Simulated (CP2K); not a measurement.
# HF (hydrogen fluoride) at revPBE-D3(BJ)/TZV2P-MOLOPT-PBE-GTH (core potential)

What is the vertical singlet–triplet gap of HF (hydrogen fluoride) at revPBE-D3(BJ)/TZV2P-MOLOPT-PBE-GTH (core potential)? 

Program for the calculation: CP2K 2026.2.

3 further runs of the same task are left out: 3 that didn't finish.

**The experiment to reproduce.**

NIST CCCBDB quotes, for the gas: dipole moment 1.82 D.

How close the calculation comes is told below.

## 1. The structure to begin with

HF has 2 atoms, charge 0, and is taken as a singlet. SMILES: `F`. The coordinates come from a PBE0-D4/def2-TZVP relaxation.

Bond lengths: F1–H2 0.920 Å.

## 2. A single-point energy at revPBE-D3(BJ)/TZV2P-MOLOPT-PBE-GTH (core potential)

Contents of run.inp:

```
&global
  project run
  run_type ENERGY
  print_level MEDIUM
&end global
&force_eval
  method QS
  &dft
    basis_set_file_name BASIS_MOLOPT_UZH
    potential_file_name POTENTIAL_UZH
    charge 0
    multiplicity 1
    # Quickstep
    &qs
      method GPW
      eps_default 1.0E-10
    &end qs
    # real-space grids
    &mgrid
      cutoff 400
      rel_cutoff 50
      ngrids 4
    &end mgrid
    &poisson
      periodic NONE
      poisson_solver MULTIPOLE
    &end poisson
    &scf
      scf_guess ATOMIC
      eps_scf 1.0E-06
      max_scf 40
      &ot ON
        minimizer DIIS
        preconditioner FULL_ALL
      &end ot
      &outer_scf
        eps_scf 1.0E-06
        max_scf 5
      &end outer_scf
    &end scf
    &xc
      &xc_functional
        &pbe
          parametrization REVPBE
        &end pbe
      &end xc_functional
      &vdw_potential
        potential_type PAIR_POTENTIAL
        &pair_potential
          type DFTD3(BJ)
          parameter_file_name dftd3.dat
          reference_functional revPBE
          r_cutoff 15
        &end pair_potential
      &end vdw_potential
    &end xc
    # extra output
    &print
      &moments
        periodic F
        reference COM
        max_moment 1
      &end moments
      &mo_cubes
        nlumo 1
        nhomo -1
        write_cube F
      &end mo_cubes
      &hirshfeld OFF
      &end hirshfeld
    &end print
  &end dft
  # atoms, cell and kinds
  &subsys
    # vacuum box
    &cell
      abc [angstrom] 7.8 7.3 7.4
      periodic NONE
    &end cell
    &coord
      F     -0.390000     0.144600    -0.196400
      H      0.390000    -0.144600     0.196400
    &end coord
    &topology
      &center_coordinates
      &end center_coordinates
    &end topology
    &kind F
      basis_set TZV2P-MOLOPT-PBE-GTH-q7
      potential GTH-PBE-q7
    &end kind
    &kind H
      basis_set TZV2P-MOLOPT-PBE-GTH-q1
      potential GTH-PBE-q1
    &end kind
  &end subsys
&end force_eval
```

Launch:

```sh
$ OMP_NUM_THREADS=1 cp2k.psmp run.inp > run.out
```

Standard output (excerpt; [...] marks lines left out):

```text
CP2K| version string:                                       CP2K version 2026.2
[...]
 GLOBAL| Method name                                                        CP2K
[...]
 GLOBAL| Run type                                                         ENERGY
[...]
 DFT| Spin restricted Kohn-Sham (RKS) calculation                            RKS
 DFT| Multiplicity                                                             1
[...]
 DFT| Charge                                                                   0
[...]
 FUNCTIONAL| PBE:
[...]
 QS| Method:                                                                 GPW
[...]
 QS| Density cutoff [a.u.]:                                                200.0
[...]
 QS| Relative density cutoff [a.u.]:                                        25.0
[...]
                             - Atoms:                                          2
[...]
                             - Spherical basis functions:                     43
[...]
 Number of electrons:                                                          8
[...]
     1 OT DIIS     0.15E+00    0.4     0.12014473       -24.6734779578 -2.47E+01
[...]
     9 OT DIIS     0.15E+00    0.5     0.00000097       -24.8719417502 -7.11E-10
  *** SCF run converged in     9 steps ***
[...]
  Overlap energy of the core charge distribution:               0.00000001333788
  Self energy of the core charge distribution:                -65.75958224545158
  Core Hamiltonian energy:                                     18.65855279047113
  Hartree energy:                                              27.27850930009931
  Exchange-correlation energy:                                 -5.04908564695934
  Dispersion energy:                                           -0.00033596168071
  Total energy:                                               -24.87194175018331
[...]
                     Mulliken Population Analysis
 #  Atom  Element  Kind  Atomic population                           Net charge
       1     F        1          7.300447                             -0.300447
       2     H        2          0.699553                              0.300447
 # Total charge                              8.000000                  0.000000
[...]
  Dipole moment [Debye]
    X=  0.1474390E+01 Y= -0.5478973E+00 Z=  0.7432406E+00  Total=      1.7396616
[...]
 HOMO - LUMO gap [eV] :    9.636630
 ENERGY| Total FORCE_EVAL ( QS ) energy [hartree]            -24.871941750183311
[...]
```

It took 6 s on 1 thread of Arm Neoverse V1, shared host; peak memory 0.42 GiB.

## 3. The triplet, same level

Contents of run.inp:

```
&force_eval
   method QS
   &dft
      basis_set_file_name BASIS_MOLOPT_UZH
      potential_file_name POTENTIAL_UZH
      charge 0
      multiplicity 3
      uks T
      ! Quickstep
      &qs
         method GPW
         eps_default 1.0E-10
      &end qs
      &mgrid
         cutoff 400
         rel_cutoff 50
         ngrids 4
      &end mgrid
      &poisson
         periodic NONE
         poisson_solver MULTIPOLE
      &end poisson
      ! self-consistent field
      &scf
         scf_guess ATOMIC
         eps_scf 1.0E-06
         max_scf 40
         &ot ON
            minimizer CG
            preconditioner FULL_SINGLE_INVERSE
            linesearch 3PNT
         &end ot
         &outer_scf
            eps_scf 1.0E-06
            max_scf 10
         &end outer_scf
      &end scf
      &xc
         &xc_functional
            &pbe
               parametrization REVPBE
            &end pbe
         &end xc_functional
         &vdw_potential
            potential_type PAIR_POTENTIAL
            &pair_potential
               type DFTD3(BJ)
               parameter_file_name dftd3.dat
               reference_functional revPBE
               r_cutoff 15
            &end pair_potential
         &end vdw_potential
      &end xc
      &print
         &moments
            periodic F
            reference COM
            max_moment 1
         &end moments
         &mo_cubes
            nlumo 3
            nhomo -1
            write_cube F
         &end mo_cubes
         &hirshfeld OFF
         &end hirshfeld
      &end print
   &end dft
   &subsys
      &cell
         abc [angstrom] 7.8 7.3 7.4
         periodic NONE
      &end cell
      &coord
         F     -0.390000     0.144600    -0.196400
         H      0.390000    -0.144600     0.196400
      &end coord
      &topology
         &center_coordinates
         &end center_coordinates
      &end topology
      &kind F
         basis_set TZV2P-MOLOPT-PBE-GTH-q7
         potential GTH-PBE-q7
      &end kind
      &kind H
         basis_set TZV2P-MOLOPT-PBE-GTH-q1
         potential GTH-PBE-q1
      &end kind
   &end subsys
&end force_eval

&global
   project_name run
   run_type ENERGY
   print_level MEDIUM
&end global
```

Launch:

```sh
$ OMP_NUM_THREADS=1 cp2k.psmp -i run.inp -o run.out
```

Standard output (excerpt; [...] marks lines left out):

```text
CP2K| version string:                                       CP2K version 2026.2
[...]
 GLOBAL| Method name                                                        CP2K
[...]
 GLOBAL| Run type                                                         ENERGY
[...]
 DFT| Spin unrestricted (spin-polarized) Kohn-Sham calculation               UKS
 DFT| Multiplicity                                                             3
[...]
 DFT| Charge                                                                   0
[...]
 FUNCTIONAL| PBE:
[...]
 QS| Method:                                                                 GPW
[...]
 QS| Density cutoff [a.u.]:                                                200.0
[...]
 QS| Relative density cutoff [a.u.]:                                        25.0
[...]
                             - Atoms:                                          2
[...]
                             - Spherical basis functions:                     43
[...]
 Number of electrons:                                                          5
[...]
     1 OT CG       0.64E-01    0.8     0.07220676       -24.2950592900 -2.43E+01
[...]
    26 OT CG       0.19E+00    0.8     0.00000064       -24.4941351240 -7.89E-11
  *** SCF run converged in    26 steps ***
[...]
  Overlap energy of the core charge distribution:               0.00000001333788
  Self energy of the core charge distribution:                -65.75958224545158
  Core Hamiltonian energy:                                     18.56239154714340
  Hartree energy:                                              27.63246560668205
  Exchange-correlation energy:                                 -4.92907408406145
  Dispersion energy:                                           -0.00033596168071
  Total energy:                                               -24.49413512403042
[...]
                     Mulliken Population Analysis
 #  Atom  Element  Kind  Atomic population (alpha,beta) Net charge  Spin moment
       1     F        1         3.296357     2.766659     0.936984     0.529698
       2     H        2         1.703643     0.233341    -0.936984     1.470302
 # Total charge and spin        5.000000     3.000000     0.000000     2.000000
[...]
  Dipole moment [Debye]
    X= -0.2230586E+01 Y=  0.8313758E+00 Z= -0.1131215E+01  Total=      2.6355925
[...]
 HOMO - LUMO gap [eV] :    1.734406
 ENERGY| Total FORCE_EVAL ( QS ) energy [hartree]            -24.494135124030418
[...]
```

Wall time 1.9 min (1 thread of Arm Neoverse V1, shared host); peak memory 0.51 GiB.

## 4. Outcome

At revPBE-D3(BJ)/TZV2P-MOLOPT-PBE-GTH (core potential):

| quantity | value |
| --- | --- |
| singlet: total energy | -24.87194 Eh |
| singlet: dipole moment | 1.74 D |
| singlet: HOMO energy | -9.52 eV |
| singlet: LUMO energy | 0.11 eV |
| singlet: HOMO–LUMO gap | 9.64 eV |
| singlet: dispersion energy | -0.88 kJ/mol |
| triplet: total energy | -24.49414 Eh |
| triplet: dipole moment | 2.64 D |
| triplet: HOMO energy (highest over α and β) | -1.61 eV |
| triplet: dispersion energy | -0.88 kJ/mol |
| triplet: ⟨S²⟩ | 2.001 |
| vertical energy of the triplet above the singlet | 10.281 eV |

What this shows: At this shape the triplet lies 10.28 eV (992 kJ/mol) above the singlet. At revPBE-D3(BJ)/TZV2P-MOLOPT-PBE-GTH: Experiment gives 1.82 D for the dipole moment (NIST CCCBDB), so the computed value is 0.08 D (4 %) too low.
